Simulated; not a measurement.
A calculation on rock-salt RbCl returned lattice constant a 6.699 Å, formation enthalpy -1.986 eV/atom.

For reference: lattice constant a 6.532 Å (measured, low temperature, zero-point motion not removed; as tabulated in Doll and Stoll (1998), arXiv:cond-mat/9801031); formation enthalpy -2.26 eV/atom (measured, 298 K, no zero-point or thermal correction; as tabulated in Zhang et al. (2018), doi:10.1038/s41524-018-0065-z).

Task: Which level of theory produced these numbers?
A) PBE
B) LDA
C) PBEsol
D) rVV10

Result: A, PBE

The others give: PBEsol 6.543 Å, -1.989 eV/atom; LDA 6.377 Å, -2.117 eV/atom; rVV10 6.543 Å, -2.150 eV/atom.

Unless a cell is named, each level is at its own relaxed cell (LDA 32.42, PBE 37.58, PBEsol 35.02, rVV10 35.02 Å³/atom).

The program's density-functional and Hartree–Fock values are scalar-relativistic unless marked +SOC, with PAW data made under PBE.
